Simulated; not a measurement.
Q: CdS (zinc blende, space group No. 216) is relaxed with the unnamed program at the PBE level (PAW). What lattice parameters of the conventional cell result?

A: a = 5.927 Å.

Q: Is it a metal or does it have a gap at this level?

A: A gap of 1.04 eV, direct.

Measured, for comparison: gap (eV) 2.48 [0 K or low temperature; 4 K; as given in arXiv:1206.3780] against 1.04; a (Å) 5.832 [room temperature; as given in arXiv:1206.3780] against 5.927. The calculation is for a static lattice.

Space group F-43m (zinc blende). The cell was relaxed with PBE under the symmetry of its start; phonons on a q-mesh show no instability. Scalar-relativistic: spin–orbit coupling is off unless named, which matters more the heavier the elements.

Potentials: the later of the program's two PAW sets.
